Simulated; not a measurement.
CdO:
```xyz
2
Lattice="0.0000 2.3838 2.3838 2.3838 0.0000 2.3838 2.3838 2.3838 0.0000" Properties=species:S:1:pos:R:3 pbc="T T T"
Cd     2.3838     2.3838     2.3838
O      0.0000     0.0000     0.0000
```

Relaxed with PBE. Special points in fractions of this cell's reciprocal vectors: Γ (0.000, 0.000, 0.000); X (0.500, 0.000, 0.500); U (0.625, 0.250, 0.625); K (0.375, 0.375, 0.750); L (0.500, 0.500, 0.500); W (0.500, 0.250, 0.750).

Q: List the band energies nearest the Fermi level at these points for PBE (plane waves, PAW).

A: In eV from the Fermi level; about four levels below and three above (degenerate sets whole), none deeper than 8.9 eV; … stands for higher levels left out; points with the same levels are listed once.

```csv
k,below,above
Γ,-1.25 -1.25 -1.25 -0.54,…
X,-5.80 -4.06 -2.16 -2.16,3.68 …
U,-6.04 -3.23 -2.77 -1.22,5.17 …
L,-6.18 -6.18 -3.75 -0.05 -0.05,4.36 …
W,-5.89 -2.84 -2.84 -1.83,5.71 …
```

Space group Fm-3m (rock salt). The cell was relaxed with PBE under the symmetry of its start; of distortions, only those at the zone centre were tested. The measured gap is 0.84 eV (lower of two indirect gaps; 0 K or low temperature; 100 K; as given in E. Menéndez-Proupin, G. Gutiérrez, E. Palmero et al., Physical Review B (2004), arXiv:cond-mat/0405700), which this level misses. Spin–orbit coupling is left out wherever it is not named.

Potentials: the later of the program's two PAW sets.
